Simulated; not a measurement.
For fcc Pd, LDA (PAW) gives:

lattice constant a: 3.840 Å
bulk modulus: 227 GPa

Q: What does PBE0 (plane waves, PAW) give for the same quantities?

A: 
- lattice constant a: 3.911 Å (rises by 1.8 %)
- bulk modulus: 176 GPa (decreases by 22 %)

For comparison: lattice constant a 3.876 Å (measured, static lattice: zero-point anharmonic expansion removed; as tabulated in Mejia-Rodriguez and Trickey (2018), arXiv:1807.09216); bulk modulus 195 GPa (measured, zero-point energy and finite temperature contributions removed, sources range from 187 to 198; as tabulated in doi:10.1021/acs.jctc.3c00612).

Changes are worked out from the printed values. Both levels were run without spin polarisation. Real Pd is non-magnetic, but hybrids such as PBE0 tend to favour a ferromagnetic state for it, so the PBE0 values here are those of the non-magnetic state, not necessarily of PBE0's lowest one.

Unless a cell is named, each level is at its own relaxed cell (LDA 14.15, PBE0 14.96 Å³/atom).

The program's density-functional and Hartree–Fock values are scalar-relativistic unless marked +SOC, with PAW data made under PBE.
